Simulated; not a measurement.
Hematite (α-Fe2O3), treated with PBEsol-D3(BJ) (plane waves, PAW).

Run with plane-wave cutoff 520 eV, 8×8×8 k mesh, Fermi–Dirac smearing 0.01 eV, spin-polarised with opposed moments, scalar-relativistic PAW data made under PBE.

Response to compression and expansion (c/a hardly changes):

Shape and atoms are relaxed at each volume. With PBEsol-D3(BJ), an interatomic distance here lies near a switch of the dispersion term, which can move the relaxed cell.

```
V (Å³/atom)  P (GPa)  direct gap at Γ (eV)  smallest gap on the k mesh (eV)
-----------  -------  --------------------  -------------------------------
9.023           6.83                 0.824                            0.175
9.211           3.47                 0.894                            0.253
9.399          -0.01                 0.951                            0.324
9.587          -3.40                 0.999                            0.388
9.775          -6.58                 1.040                            0.448
```

The fundamental gap (0.32 eV at the equilibrium volume, with added k points) lies elsewhere than Γ–Γ.

Measured, for comparison: band gap 2.6 eV (temperature not stated, not corrected to a static lattice, photoemission and inverse photoemission; as tabulated in Parkinson (2016), arXiv:1602.06774).

Note: without U or exact exchange, gaps and moments of open d shells tend to come out too small.
